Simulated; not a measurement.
A calculation on 2H MoSe₂ returned lattice constant a 3.356 Å, lattice parameter c 13.121 Å.

For reference: lattice constant a 3.289 Å (measured, 300 K, no zero-point or thermal correction; as tabulated in arXiv:1605.07067); lattice parameter c 12.927 Å (measured, 300 K, not corrected to a static lattice; as tabulated in arXiv:1605.07067).

Which level of theory produced these numbers?
A. rVV10
B. PBEsol
C. PBE0
D. HSE06

A, rVV10

The others give: HSE06 3.282 Å, 14.597 Å; PBEsol 3.269 Å, 13.121 Å; PBE0 3.281 Å, 14.605 Å.

Unless a cell is named, each level is at its own relaxed cell (HSE06 22.69, PBE0 22.69, PBEsol 20.25, rVV10 21.33 Å³/atom).

Caveats: the cell comes from a level without a dispersion term, which matters for the spacing of layers, chains or molecules (HSE06, PBEsol, PBE0). The program's density-functional and Hartree–Fock values are scalar-relativistic unless marked +SOC, with PAW data made under PBE.
